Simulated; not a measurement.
**SiN+ (triplet): B3LYP, BHLYP over a scan of the distance Si1–N2, 6-31G**

How well do these functionals follow the top wave-function level for SiN+ (triplet) over a scan of the distance Si1–N2?

Method: 6-31G, all electrons in the functionals; program: unnamed code, Gaussian basis.

To be run: B3LYP, BHLYP, at 1.417 Å; 1.636 Å; 1.785 Å; 2.006 Å; 2.177 Å; 2.506 Å; 2.851 Å; 3.251 Å; 3.979 Å; 4.918 Å; 6.183 Å.

19 further runs of the same task are left out: 4 for a known fault of the program, 13 that didn't finish, 2 set aside as unsound or not needed. Runs told in other sessions of the task aren't counted.

**1. The geometry**

The geometry derives from a PBE0/def2-TZVP stationary point (not a proven minimum). One bond is set to the value named and the two fragments are kept rigid.

2 atoms, charge 1, spin multiplicity 3.

Atoms are counted from 1 here; the program's logs count them from 0.

Bond lengths: Si1–N2 1.785 Å.

Coordinates:

```xyz
2
charge 1, multiplicity 3
Si    0.00000    0.00000    0.00000
N     0.00000    0.00000    1.78540
```

No dispersion term is added. B3LYP takes the VWN-RPA correlation.

The geometry shown and the zero of energy belong to the point 1.785 Å. The yardstick, FCI, and other wave-function levels (R restricted, U unrestricted, valence and pair active spaces) come from earlier runs.

**2. B3LYP, 1.417 Å**

The input, in.yaml:

```yaml
crystal:
  periodic: [false, false, false]
  atoms:
    - {symbol: Si, position_ang: [0.000000, 0.000000, 0.000000]}
    - {symbol: N, position_ang: [0.000000, 0.000000, 1.417000]}
basis:
  gaussian: {orbitals: 6-31G}
total_charge: 1
magnetization: {spin_polarized: true, initial_magnetization: 2}
hamiltonian: {xc: {name: B3LYP}}
```

Launch:

```sh
$ dft run in.yaml --threads 1 --pin off --events-out ev --progress --plain --max-ram 2393MiB
```

What it wrote:

```text
Functional definition: B3LYP
  name "B3LYP"
  cite "Stephens, Devlin, Chabalowski & Frisch, J. Phys. Chem. 98, 11623 (1994) doi:10.1021/j100096a001"
  cite "Becke, Phys. Rev. A 38, 3098 (1988) doi:10.1103/PhysRevA.38.3098"
  cite "Lee, Yang & Parr, Phys. Rev. B 37, 785 (1988) doi:10.1103/PhysRevB.37.785"
  cite "Vosko, Wilk & Nusair, Can. J. Phys. 58, 1200 (1980) doi:10.1139/p80-159"
  parameter a0 = 0.2
  parameter ax = 0.72
  parameter ac = 0.81
  exchange = (1 - a0 - ax)*slater_x + ax*b88_x + a0*exact_x
  correlation = (1 - ac)*vwn_rpa_c + ac*lyp_c
275 factors; integrals over basis functions are off by at most 8.4e-5 eV
mean field evaluation 1: about -9329.2901 eV, gradient 6.0e1 eV
mean field evaluation 2: about -9242.5199 eV, gradient 1.1e2 eV
mean field evaluation 4: about -9349.5984 eV, gradient 9.3e0 eV
mean field evaluation 8: about -9350.1696 eV, gradient 9.5e-2 eV
mean field evaluation 16: about -9350.1841 eV, gradient 2.9e-5 eV
mean field -9350.18414589 eV, -343.6129295789 hartree, gradient 2.9e-5 eV, S^2 2.008701; 1 other end points of the search recorded, 0 dependent functions left out
reference -9350.18431134 eV, -343.6129356590 hartree; 11, 9 occupied and 11, 13 virtual orbitals, 275 factors
Total energy: -9350.18431134 eV, -343.6129356590 hartree
```

Run time: 0.57 s. Hardware: 1 thread of Arm Neoverse V1, shared host.

From the report: ⟨S²⟩ of the determinant 2.009 (pure triplet: 2.00).

**3. B3LYP, 1.636 Å**

Changes to in.yaml since step 2:

```diff
@@ -4,3 +4,3 @@
     - {symbol: Si, position_ang: [0.000000, 0.000000, 0.000000]}
-    - {symbol: N, position_ang: [0.000000, 0.000000, 1.417000]}
+    - {symbol: N, position_ang: [0.000000, 0.000000, 1.636000]}
 basis:
```

Same command.

What it wrote (excerpt; [...] marks lines left out):

```text
Functional definition: B3LYP
  name "B3LYP"
  cite "Stephens, Devlin, Chabalowski & Frisch, J. Phys. Chem. 98, 11623 (1994) doi:10.1021/j100096a001"
  cite "Becke, Phys. Rev. A 38, 3098 (1988) doi:10.1103/PhysRevA.38.3098"
  cite "Lee, Yang & Parr, Phys. Rev. B 37, 785 (1988) doi:10.1103/PhysRevB.37.785"
  cite "Vosko, Wilk & Nusair, Can. J. Phys. 58, 1200 (1980) doi:10.1139/p80-159"
[...]
272 factors; integrals over basis functions are off by at most 1.1e-4 eV
[...]
mean field -9352.57092313 eV, -343.7006420247 hartree, gradient 2.2e-5 eV, S^2 2.023786; 1 other end points of the search recorded, 0 dependent functions left out
reference -9352.57108911 eV, -343.7006481243 hartree; 11, 9 occupied and 11, 13 virtual orbitals, 272 factors
Total energy: -9352.57108911 eV, -343.7006481243 hartree
```

Wall time 0.72 s (1 thread of Arm Neoverse V1, shared host).

From the report: ⟨S²⟩ of the determinant 2.024 (pure triplet: 2.00).

**4. B3LYP, 1.785 Å**

Changes to in.yaml since step 3:

```diff
@@ -4,3 +4,3 @@
     - {symbol: Si, position_ang: [0.000000, 0.000000, 0.000000]}
-    - {symbol: N, position_ang: [0.000000, 0.000000, 1.636000]}
+    - {symbol: N, position_ang: [0.000000, 0.000000, 1.785400]}
 basis:
```

Same command.

What it wrote (excerpt; [...] marks lines left out):

```text
Functional definition: B3LYP
  name "B3LYP"
  cite "Stephens, Devlin, Chabalowski & Frisch, J. Phys. Chem. 98, 11623 (1994) doi:10.1021/j100096a001"
  cite "Becke, Phys. Rev. A 38, 3098 (1988) doi:10.1103/PhysRevA.38.3098"
  cite "Lee, Yang & Parr, Phys. Rev. B 37, 785 (1988) doi:10.1103/PhysRevB.37.785"
  cite "Vosko, Wilk & Nusair, Can. J. Phys. 58, 1200 (1980) doi:10.1139/p80-159"
[...]
272 factors; integrals over basis functions are off by at most 1.2e-4 eV
[...]
mean field -9352.89019886 eV, -343.7123751915 hartree, gradient 2.6e-6 eV, S^2 2.024067; 4 other end points of the search recorded, 0 dependent functions left out
reference -9352.89036858 eV, -343.7123814285 hartree; 11, 9 occupied and 11, 13 virtual orbitals, 272 factors
Total energy: -9352.89036858 eV, -343.7123814285 hartree
```

It took 1.7 s on 1 thread of Arm Neoverse V1, shared host.

From the report: ⟨S²⟩ of the determinant 2.024 (pure triplet: 2.00).

**5. B3LYP, 2.006 Å**

Changes to in.yaml since step 4:

```diff
@@ -4,3 +4,3 @@
     - {symbol: Si, position_ang: [0.000000, 0.000000, 0.000000]}
-    - {symbol: N, position_ang: [0.000000, 0.000000, 1.785400]}
+    - {symbol: N, position_ang: [0.000000, 0.000000, 2.006000]}
 basis:
```

Same command.

What it wrote (excerpt; [...] marks lines left out):

```text
Functional definition: B3LYP
  name "B3LYP"
  cite "Stephens, Devlin, Chabalowski & Frisch, J. Phys. Chem. 98, 11623 (1994) doi:10.1021/j100096a001"
  cite "Becke, Phys. Rev. A 38, 3098 (1988) doi:10.1103/PhysRevA.38.3098"
  cite "Lee, Yang & Parr, Phys. Rev. B 37, 785 (1988) doi:10.1103/PhysRevB.37.785"
  cite "Vosko, Wilk & Nusair, Can. J. Phys. 58, 1200 (1980) doi:10.1139/p80-159"
[...]
272 factors; integrals over basis functions are off by at most 1.3e-4 eV
[...]
mean field -9353.04309945 eV, -343.7179941847 hartree, gradient 2.0e-5 eV, S^2 2.009744; 2 other end points of the search recorded, 0 dependent functions left out
reference -9353.04326410 eV, -343.7180002351 hartree; 11, 9 occupied and 11, 13 virtual orbitals, 272 factors
Total energy: -9353.04326410 eV, -343.7180002351 hartree
```

Run time: 1.2 s. Hardware: 1 thread of Arm Neoverse V1, shared host.

From the report: ⟨S²⟩ of the determinant 2.010 (pure triplet: 2.00).

From 1.785 Å: -0.153 eV.

**6. B3LYP, 2.177 Å**

Changes to in.yaml since step 5:

```diff
@@ -4,3 +4,3 @@
     - {symbol: Si, position_ang: [0.000000, 0.000000, 0.000000]}
-    - {symbol: N, position_ang: [0.000000, 0.000000, 2.006000]}
+    - {symbol: N, position_ang: [0.000000, 0.000000, 2.177000]}
 basis:
```

Launched as before.

What it wrote (excerpt; [...] marks lines left out):

```text
Functional definition: B3LYP
  name "B3LYP"
  cite "Stephens, Devlin, Chabalowski & Frisch, J. Phys. Chem. 98, 11623 (1994) doi:10.1021/j100096a001"
  cite "Becke, Phys. Rev. A 38, 3098 (1988) doi:10.1103/PhysRevA.38.3098"
  cite "Lee, Yang & Parr, Phys. Rev. B 37, 785 (1988) doi:10.1103/PhysRevB.37.785"
  cite "Vosko, Wilk & Nusair, Can. J. Phys. 58, 1200 (1980) doi:10.1139/p80-159"
[...]
272 factors; integrals over basis functions are off by at most 1.6e-4 eV
[...]
mean field -9352.78095920 eV, -343.7083607081 hartree, gradient 1.5e-5 eV, S^2 2.028744; 3 other end points of the search recorded, 0 dependent functions left out
reference -9352.78112314 eV, -343.7083667327 hartree; 11, 9 occupied and 11, 13 virtual orbitals, 272 factors
Total energy: -9352.78112314 eV, -343.7083667327 hartree
```

Run time: 1.2 s. Hardware: 1 thread of Arm Neoverse V1, shared host.

From the report: ⟨S²⟩ of the determinant 2.029 (pure triplet: 2.00).

From 1.785 Å: +0.109 eV.

**7. B3LYP, 2.506 Å**

Changes to in.yaml since step 6:

```diff
@@ -4,3 +4,3 @@
     - {symbol: Si, position_ang: [0.000000, 0.000000, 0.000000]}
-    - {symbol: N, position_ang: [0.000000, 0.000000, 2.177000]}
+    - {symbol: N, position_ang: [0.000000, 0.000000, 2.506000]}
 basis:
```

Launched as before.

What it wrote (excerpt; [...] marks lines left out):

```text
Functional definition: B3LYP
  name "B3LYP"
  cite "Stephens, Devlin, Chabalowski & Frisch, J. Phys. Chem. 98, 11623 (1994) doi:10.1021/j100096a001"
  cite "Becke, Phys. Rev. A 38, 3098 (1988) doi:10.1103/PhysRevA.38.3098"
  cite "Lee, Yang & Parr, Phys. Rev. B 37, 785 (1988) doi:10.1103/PhysRevB.37.785"
  cite "Vosko, Wilk & Nusair, Can. J. Phys. 58, 1200 (1980) doi:10.1139/p80-159"
[...]
272 factors; integrals over basis functions are off by at most 1.6e-4 eV
[...]
mean field -9352.11005291 eV, -343.6837053567 hartree, gradient 2.7e-6 eV, S^2 2.261613; 2 other end points of the search recorded, 0 dependent functions left out
reference -9352.11022123 eV, -343.6837115421 hartree; 11, 9 occupied and 11, 13 virtual orbitals, 272 factors
Total energy: -9352.11022123 eV, -343.6837115421 hartree
```

Wall time 1.4 s (1 thread of Arm Neoverse V1, shared host).

From the report: ⟨S²⟩ of the determinant 2.262 (pure triplet: 2.00).

From 1.785 Å: +0.780 eV.

**8. B3LYP, 2.851 Å**

Changes to in.yaml since step 7:

```diff
@@ -4,3 +4,3 @@
     - {symbol: Si, position_ang: [0.000000, 0.000000, 0.000000]}
-    - {symbol: N, position_ang: [0.000000, 0.000000, 2.506000]}
+    - {symbol: N, position_ang: [0.000000, 0.000000, 2.851000]}
 basis:
```

Launched as before.

What it wrote (excerpt; [...] marks lines left out):

```text
Functional definition: B3LYP
  name "B3LYP"
  cite "Stephens, Devlin, Chabalowski & Frisch, J. Phys. Chem. 98, 11623 (1994) doi:10.1021/j100096a001"
  cite "Becke, Phys. Rev. A 38, 3098 (1988) doi:10.1103/PhysRevA.38.3098"
  cite "Lee, Yang & Parr, Phys. Rev. B 37, 785 (1988) doi:10.1103/PhysRevB.37.785"
  cite "Vosko, Wilk & Nusair, Can. J. Phys. 58, 1200 (1980) doi:10.1139/p80-159"
[...]
272 factors; integrals over basis functions are off by at most 2.0e-4 eV
[...]
mean field -9351.69147749 eV, -343.6683229935 hartree, gradient 5.9e-7 eV, S^2 2.643713; 3 other end points of the search recorded, 0 dependent functions left out
reference -9351.69164836 eV, -343.6683292729 hartree; 11, 9 occupied and 11, 13 virtual orbitals, 272 factors
Total energy: -9351.69164836 eV, -343.6683292729 hartree
```

Run time: 2 s. Hardware: 1 thread of Arm Neoverse V1, shared host.

From the report: ⟨S²⟩ of the determinant 2.644 (pure triplet: 2.00). The determinant of B3LYP (⟨S²⟩ 2.64) is far from a pure spin state, so its energy mixes those of several spin states; that is harmless only where they are near-degenerate.

From 1.785 Å: +1.199 eV.

**9. B3LYP, 3.251 Å**

Changes to in.yaml since step 8:

```diff
@@ -4,3 +4,3 @@
     - {symbol: Si, position_ang: [0.000000, 0.000000, 0.000000]}
-    - {symbol: N, position_ang: [0.000000, 0.000000, 2.851000]}
+    - {symbol: N, position_ang: [0.000000, 0.000000, 3.251000]}
 basis:
```

Same command.

What it wrote (excerpt; [...] marks lines left out):

```text
Functional definition: B3LYP
  name "B3LYP"
  cite "Stephens, Devlin, Chabalowski & Frisch, J. Phys. Chem. 98, 11623 (1994) doi:10.1021/j100096a001"
  cite "Becke, Phys. Rev. A 38, 3098 (1988) doi:10.1103/PhysRevA.38.3098"
  cite "Lee, Yang & Parr, Phys. Rev. B 37, 785 (1988) doi:10.1103/PhysRevB.37.785"
  cite "Vosko, Wilk & Nusair, Can. J. Phys. 58, 1200 (1980) doi:10.1139/p80-159"
[...]
272 factors; integrals over basis functions are off by at most 1.8e-4 eV
[...]
mean field -9351.48255028 eV, -343.6606450601 hartree, gradient 6.1e-6 eV, S^2 2.905131; 8 other end points of the search recorded, 0 dependent functions left out
reference -9351.48272613 eV, -343.6606515225 hartree; 11, 9 occupied and 11, 13 virtual orbitals, 272 factors
Total energy: -9351.48272613 eV, -343.6606515225 hartree
```

Run time: 2.7 s. Hardware: 1 thread of Arm Neoverse V1, shared host.

From the report: ⟨S²⟩ of the determinant 2.905 (pure triplet: 2.00). The determinant of B3LYP (⟨S²⟩ 2.91) is far from a pure spin state, so its energy mixes those of several spin states; that is harmless only where they are near-degenerate.

From 1.785 Å: +1.408 eV.

**10. B3LYP, 3.979 Å**

Changes to in.yaml since step 9:

```diff
@@ -4,3 +4,3 @@
     - {symbol: Si, position_ang: [0.000000, 0.000000, 0.000000]}
-    - {symbol: N, position_ang: [0.000000, 0.000000, 3.251000]}
+    - {symbol: N, position_ang: [0.000000, 0.000000, 3.979000]}
 basis:
```

Launched as before.

What it wrote (excerpt; [...] marks lines left out):

```text
Functional definition: B3LYP
  name "B3LYP"
  cite "Stephens, Devlin, Chabalowski & Frisch, J. Phys. Chem. 98, 11623 (1994) doi:10.1021/j100096a001"
  cite "Becke, Phys. Rev. A 38, 3098 (1988) doi:10.1103/PhysRevA.38.3098"
  cite "Lee, Yang & Parr, Phys. Rev. B 37, 785 (1988) doi:10.1103/PhysRevB.37.785"
  cite "Vosko, Wilk & Nusair, Can. J. Phys. 58, 1200 (1980) doi:10.1139/p80-159"
[...]
272 factors; integrals over basis functions are off by at most 2.8e-4 eV
[...]
mean field -9351.35121964 eV, -343.6558187482 hartree, gradient 4.0e-6 eV, S^2 3.001624; 3 other end points of the search recorded, 0 dependent functions left out
reference -9351.35140650 eV, -343.6558256154 hartree; 11, 9 occupied and 11, 13 virtual orbitals, 272 factors
Total energy: -9351.35140650 eV, -343.6558256154 hartree
```

It took 2.1 s on 1 thread of Arm Neoverse V1, shared host.

From the report: ⟨S²⟩ of the determinant 3.002 (pure triplet: 2.00). The determinant of B3LYP (⟨S²⟩ 3.00) is far from a pure spin state, so its energy mixes those of several spin states; that is harmless only where they are near-degenerate.

From 1.785 Å: +1.539 eV.

**11. B3LYP, 4.918 Å**

Changes to in.yaml since step 10:

```diff
@@ -4,3 +4,3 @@
     - {symbol: Si, position_ang: [0.000000, 0.000000, 0.000000]}
-    - {symbol: N, position_ang: [0.000000, 0.000000, 3.979000]}
+    - {symbol: N, position_ang: [0.000000, 0.000000, 4.918000]}
 basis:
```

Same command.

What it wrote (excerpt; [...] marks lines left out):

```text
Functional definition: B3LYP
  name "B3LYP"
  cite "Stephens, Devlin, Chabalowski & Frisch, J. Phys. Chem. 98, 11623 (1994) doi:10.1021/j100096a001"
  cite "Becke, Phys. Rev. A 38, 3098 (1988) doi:10.1103/PhysRevA.38.3098"
  cite "Lee, Yang & Parr, Phys. Rev. B 37, 785 (1988) doi:10.1103/PhysRevB.37.785"
  cite "Vosko, Wilk & Nusair, Can. J. Phys. 58, 1200 (1980) doi:10.1139/p80-159"
[...]
272 factors; integrals over basis functions are off by at most 2.4e-4 eV
[...]
mean field -9351.29834495 eV, -343.6538756391 hartree, gradient 4.1e-6 eV, S^2 3.002160; 7 other end points of the search recorded, 0 dependent functions left out
reference -9351.29854381 eV, -343.6538829472 hartree; 11, 9 occupied and 11, 13 virtual orbitals, 272 factors
Total energy: -9351.29854381 eV, -343.6538829472 hartree
```

Run time: 2.1 s. Hardware: 1 thread of Arm Neoverse V1, shared host.

From the report: ⟨S²⟩ of the determinant 3.002 (pure triplet: 2.00). The determinant of B3LYP (⟨S²⟩ 3.00) is far from a pure spin state, so its energy mixes those of several spin states; that is harmless only where they are near-degenerate.

From 1.785 Å: +1.592 eV.

**12. B3LYP, 6.183 Å**

Changes to in.yaml since step 11:

```diff
@@ -4,3 +4,3 @@
     - {symbol: Si, position_ang: [0.000000, 0.000000, 0.000000]}
-    - {symbol: N, position_ang: [0.000000, 0.000000, 4.918000]}
+    - {symbol: N, position_ang: [0.000000, 0.000000, 6.183000]}
 basis:
```

Same command.

What it wrote (excerpt; [...] marks lines left out):

```text
Functional definition: B3LYP
  name "B3LYP"
  cite "Stephens, Devlin, Chabalowski & Frisch, J. Phys. Chem. 98, 11623 (1994) doi:10.1021/j100096a001"
  cite "Becke, Phys. Rev. A 38, 3098 (1988) doi:10.1103/PhysRevA.38.3098"
  cite "Lee, Yang & Parr, Phys. Rev. B 37, 785 (1988) doi:10.1103/PhysRevB.37.785"
  cite "Vosko, Wilk & Nusair, Can. J. Phys. 58, 1200 (1980) doi:10.1139/p80-159"
[...]
272 factors; integrals over basis functions are off by at most 1.5e-4 eV
[...]
mean field -9351.28574210 eV, -343.6534124929 hartree, gradient 3.8e-7 eV, S^2 3.002185; 7 other end points of the search recorded, 0 dependent functions left out
reference -9351.28596215 eV, -343.6534205799 hartree; 11, 9 occupied and 11, 13 virtual orbitals, 272 factors
Total energy: -9351.28596215 eV, -343.6534205799 hartree
```

Wall time 2.9 s (1 thread of Arm Neoverse V1, shared host).

From the report: ⟨S²⟩ of the determinant 3.002 (pure triplet: 2.00). The determinant of B3LYP (⟨S²⟩ 3.00) is far from a pure spin state, so its energy mixes those of several spin states; that is harmless only where they are near-degenerate.

From 1.785 Å: +1.604 eV.

**13. BHLYP, 1.417 Å**

The input, in.yaml:

```yaml
crystal:
  periodic: [false, false, false]
  atoms:
    - {symbol: Si, position_ang: [0.000000, 0.000000, 0.000000]}
    - {symbol: N, position_ang: [0.000000, 0.000000, 1.417000]}
basis:
  gaussian: {orbitals: 6-31G}
total_charge: 1
magnetization: {spin_polarized: true, initial_magnetization: 2}
hamiltonian: {xc: {name: BHLYP}}
```

The command is unchanged.

What it wrote:

```text
Functional definition: BHLYP
  name "BHLYP"
  cite "Becke, J. Chem. Phys. 98, 1372 (1993) doi:10.1063/1.464304"
  cite "Becke, Phys. Rev. A 38, 3098 (1988) doi:10.1103/PhysRevA.38.3098"
  cite "Lee, Yang & Parr, Phys. Rev. B 37, 785 (1988) doi:10.1103/PhysRevB.37.785"
  parameter a = 0.5
  exchange = (1 - a)*b88_x + a*exact_x
  correlation = lyp_c
275 factors; integrals over basis functions are off by at most 8.4e-5 eV
mean field evaluation 1: about -9333.7749 eV, gradient 5.1e1 eV
mean field evaluation 2: about -9293.5047 eV, gradient 8.6e1 eV
mean field evaluation 4: about -9348.6882 eV, gradient 2.8e0 eV
mean field evaluation 8: about -9348.9657 eV, gradient 2.8e-1 eV
mean field evaluation 16: about -9348.9669 eV, gradient 2.9e-4 eV
mean field -9348.96687196 eV, -343.5681955871 hartree, gradient 4.2e-5 eV, S^2 2.017274; 2 other end points of the search recorded, 0 dependent functions left out
reference -9348.96698361 eV, -343.5681996903 hartree; 11, 9 occupied and 11, 13 virtual orbitals, 275 factors
Total energy: -9348.96698361 eV, -343.5681996903 hartree
```

Run time: 0.63 s. Hardware: 1 thread of Arm Neoverse V1, shared host.

From the report: ⟨S²⟩ of the determinant 2.017 (pure triplet: 2.00).

**14. BHLYP, 1.636 Å**

Changes to in.yaml since step 13:

```diff
@@ -4,3 +4,3 @@
     - {symbol: Si, position_ang: [0.000000, 0.000000, 0.000000]}
-    - {symbol: N, position_ang: [0.000000, 0.000000, 1.417000]}
+    - {symbol: N, position_ang: [0.000000, 0.000000, 1.636000]}
 basis:
```

Launched as before.

What it wrote:

```text
Functional definition: BHLYP
  name "BHLYP"
  cite "Becke, J. Chem. Phys. 98, 1372 (1993) doi:10.1063/1.464304"
  cite "Becke, Phys. Rev. A 38, 3098 (1988) doi:10.1103/PhysRevA.38.3098"
  cite "Lee, Yang & Parr, Phys. Rev. B 37, 785 (1988) doi:10.1103/PhysRevB.37.785"
  parameter a = 0.5
  exchange = (1 - a)*b88_x + a*exact_x
  correlation = lyp_c
272 factors; integrals over basis functions are off by at most 1.1e-4 eV
mean field evaluation 1: about -9335.2469 eV, gradient 5.1e1 eV
mean field evaluation 2: about -9278.5723 eV, gradient 8.9e1 eV
mean field evaluation 4: about -9351.0382 eV, gradient 2.1e0 eV
mean field evaluation 8: about -9351.3180 eV, gradient 3.0e-1 eV
mean field evaluation 16: about -9351.3211 eV, gradient 7.8e-4 eV
mean field evaluation 32: about -9351.3211 eV, gradient 6.0e-6 eV
mean field -9351.32111866 eV, -343.6547125576 hartree, gradient 6.0e-6 eV, S^2 2.050375; 1 other end points of the search recorded, 0 dependent functions left out
reference -9351.32123099 eV, -343.6547166856 hartree; 11, 9 occupied and 11, 13 virtual orbitals, 272 factors
Total energy: -9351.32123099 eV, -343.6547166856 hartree
```

Run time: 0.87 s. Hardware: 1 thread of Arm Neoverse V1, shared host.

From the report: ⟨S²⟩ of the determinant 2.050 (pure triplet: 2.00).

**15. BHLYP, 1.785 Å**

Changes to in.yaml since step 14:

```diff
@@ -4,3 +4,3 @@
     - {symbol: Si, position_ang: [0.000000, 0.000000, 0.000000]}
-    - {symbol: N, position_ang: [0.000000, 0.000000, 1.636000]}
+    - {symbol: N, position_ang: [0.000000, 0.000000, 1.785400]}
 basis:
```

Launched as before.

What it wrote:

```text
Functional definition: BHLYP
  name "BHLYP"
  cite "Becke, J. Chem. Phys. 98, 1372 (1993) doi:10.1063/1.464304"
  cite "Becke, Phys. Rev. A 38, 3098 (1988) doi:10.1103/PhysRevA.38.3098"
  cite "Lee, Yang & Parr, Phys. Rev. B 37, 785 (1988) doi:10.1103/PhysRevB.37.785"
  parameter a = 0.5
  exchange = (1 - a)*b88_x + a*exact_x
  correlation = lyp_c
272 factors; integrals over basis functions are off by at most 1.2e-4 eV
mean field evaluation 1: about -9334.5037 eV, gradient 5.1e1 eV
mean field evaluation 2: about -9266.5455 eV, gradient 8.9e1 eV
mean field evaluation 4: about -9351.2576 eV, gradient 3.2e0 eV
mean field evaluation 8: about -9351.5587 eV, gradient 5.2e-1 eV
mean field evaluation 16: about -9351.5766 eV, gradient 6.2e-4 eV
mean field evaluation 32: about -9351.8133 eV, gradient 6.4e-2 eV
mean field -9351.81381661 eV, -343.6728188733 hartree, gradient 3.0e-6 eV, S^2 2.005358; 2 other end points of the search recorded, 0 dependent functions left out
reference -9351.81393382 eV, -343.6728231807 hartree; 11, 9 occupied and 11, 13 virtual orbitals, 272 factors
Total energy: -9351.81393382 eV, -343.6728231807 hartree
```

Run time: 1.7 s. Hardware: 1 thread of Arm Neoverse V1, shared host.

From the report: ⟨S²⟩ of the determinant 2.005 (pure triplet: 2.00).

[end of part 1 of 2]
